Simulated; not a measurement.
Reststrahlen bands for infrared nanophotonics

Between its transverse and longitudinal optical frequencies a polar crystal has a negative permittivity, reflects like a metal and carries surface phonon polaritons.

The yardstick is 3C-SiC. Cubic crystals with one infrared-active mode.

**Data**

Levels of theory: ω_TO: LDA, linear response at the zone centre; ε∞, ε₀: LDA, linear response, mean over directions (which differ by under 30 %).

Definitions used: Lyddane–Sachs–Teller: ω_LO = ω_TO √(ε₀/ε∞); surface mode against vacuum, where ε = −1: ω_TO √((ε₀ + 1)/(ε∞ + 1)); wavelength = 10⁴/wavenumber; width = (ω_LO − ω_TO)/ω_TO.

```
crystal              ω_TO (cm⁻¹)    ε∞  ε₀ (static)  measured ω_TO (cm⁻¹)  ω_LO by LST (cm⁻¹)  surface mode (cm⁻¹)  surface-mode wavelength (μm)  band width (%)
-------------------  -----------  ----  -----------  --------------------  ------------------  -------------------  ----------------------------  --------------
PbF2 (fluorite)              126  3.46         24.1                     –               332.5                298.9                          33.5             164
CdF2 (fluorite)              237  2.93         7.95                     –                 390                357.7                          28.0              65
3C-SiC, reference            797  6.93         10.3                   796               971.7                951.4                          10.5              22
K2S (anti-fluorite)          182  3.24         5.78                     –               243.1                  230                          43.5              34
SrCl2 (fluorite)             155  3.13         7.23                     –               235.6                218.8                          45.7              52
SrO (rock salt)              216  3.87         18.6                   224               473.5                433.3                          23.1             119
Be2C (Fm-3m)                 674  6.84         14.0                     –               964.3                932.3                          10.7              43
BaF2 (fluorite)              200  2.47         7.67                     –               352.4                316.1                          31.6              76
```

Runs started from generated or typed cells of the structure named: 3C-SiC. Spin–orbit coupling is left out unless named.

**Worked example**

The steps for SrCl2:

ω_LO = 155 × √(7.23/3.13) = 235.6 cm⁻¹; surface mode: 155 × √((7.23 + 1)/(3.13 + 1)) = 218.8 cm⁻¹; surface-mode wavelength: 10⁴/218.8 = 45.7 μm; band width: 100 × (235.6 − 155)/155 = 52 %.

**Result**

In order of band width, highest first: PbF2 (164 ± 8.5), SrO (119 ± 7.0), BaF2 (76 ± 5.7), CdF2 (65 ± 5.3), SrCl2 (52 ± 4.9), Be2C (43 ± 4.6), K2S (34 ± 4.3), 3C-SiC (22 ± 3.9). The ± follows from allowances picked for this note (ε∞ 4 %, ε₀ 5 %, 0.5 % on the figure itself), carried to first order and added in quadrature; ≈ joins neighbours closer than their two ± added in quadrature. 7 of the 7 others clearly beat the reference on this figure.

The usual expectation is that band width falls with ε∞ (a large electronic permittivity screens the longitudinal field). These rows show that weakly (rank correlation −0.36 over 8 rows); without PbF2 it is −0.57.

ω_TO, computed minus measured: 3C-SiC +0 %, SrO −4 %.

**Caveats**

Damping, which sets the quality of the modes, is not computed. Where several phases of a formula are at hand, those over 0.1 eV/atom above the lowest were not drawn (by r²SCAN where it compared them, else by the largest value; a layered or molecular lowest phase counts only with a dispersion term); other phases could lie lower still. Values belong to the structures named, which need not be the stable ones; other polymorphs differ. The rows are a sample and no shortlist: familiar crystals first, some related and some not, whatever their agreement with measurement; tables with many equal figures were not kept. Limits of the draw: cubic crystals with one polar mode, ε₀ over 1.03 ε∞; for ε, a gap over 0.5 eV at its level, values under 300, no layered crystals; no unfamiliar magnets, and cubic perovskites only if shown or known to be stable. As a rule kept out of such tables: 4f compounds, open-shell compounds run without a Hubbard term, cells found unstable in the tests at hand, cells close to a higher symmetry, and runs set to a pressure or over 12 % in volume from the crystal's fullest run. A dash marks a value that is not given here.

A measured value of the kinds listed is shown where the reference table holds a checked lead value of that kind for the structure, not marked there as doubtful, approximate or recalled, whatever its agreement with ours; values from the Materials Project, the COD, web pages and sources after 2024 are not used, and direct gaps only where our runs find the gap direct. Measured values: 3C-SiC ω_TO (temperature not stated), as given in Wang et al. 1996, arXiv:mtrl-th/9510002. SrO ω_TO (temperature not stated), as given in Roshan et al. 2021, arXiv:2110.13857. Differences from them hold thermal and zero-point effects unless the basis says static lattice.
